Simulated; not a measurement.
Q: CdF$_{2}$ (fluorite, Fm-3m) is relaxed with the unnamed program at the PBE level (PAW). What lattice parameters of the conventional cell result?

A: a = 5.481 Å.

Q: Is it a metal or does it have a gap at this level?

A: A gap of 2.92 eV, indirect.

Measured, for comparison: gap (eV) 7.80 [indirect W–Γ; temperature not stated; as given in Giancarlo Cappellini, Jürgen Furthmüller, Emiliano Cadelano et al., Physical Review B (2013), arXiv:1302.2571] against 2.92. The calculation is for a static lattice.

Symmetry was held in the PBE relaxation. Spin–orbit coupling is left out.

Potentials: the later of the program's two PAW sets.
